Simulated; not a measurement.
InAs:
```yaml
crystal:
  lattice:
    - [0.00000, 3.01296, 3.01296]
    - [3.01296, 0.00000, 3.01296]
    - [3.01296, 3.01296, 0.00000]
  atoms:
    - { symbol: As, position: [0.75000, 0.75000, 0.75000] }
    - { symbol: In, position: [0.00000, 0.00000, 0.00000] }
```

Relaxed with LDA. Special points in fractions of this cell's reciprocal vectors: Γ (0.000, 0.000, 0.000); X (0.500, 0.000, 0.500); U (0.625, 0.250, 0.625); K (0.375, 0.375, 0.750); L (0.500, 0.500, 0.500); W (0.500, 0.250, 0.750).

**Question.** List the band energies nearest the Fermi level at these points for the unnamed program at the LDA level (PAW).

**Answer.** In eV from the Fermi level; about four levels below and three above (degenerate sets whole), none deeper than 8.9 eV; points with the same levels are listed once.

```csv
k,below,above
Γ,-0.40 -0.02 -0.02 -0.02,3.82 3.82 3.82
X,-5.98 -2.39 -2.39,1.40 1.94 9.04
U,-5.85 -3.37 -2.01,1.98 4.19 7.20
L,-5.91 -1.03 -1.03,0.79 4.61 4.61
W,-5.84 -3.04 -2.96,4.15 4.20 4.88
```

Space group F-43m (zinc blende). The LDA relaxation kept the symmetry of its start; of distortions, only those at the zone centre were tested. The measured gap is 0.44 eV (E0, Γ; static lattice; as given in arXiv:2302.06325), which this level misses. The Fermi level of a semimetal is unsure by some 0.05 eV on such meshes. Scalar-relativistic: spin–orbit coupling is off unless named, which matters more the heavier the elements.

Potentials: the later of the program's two PAW sets.
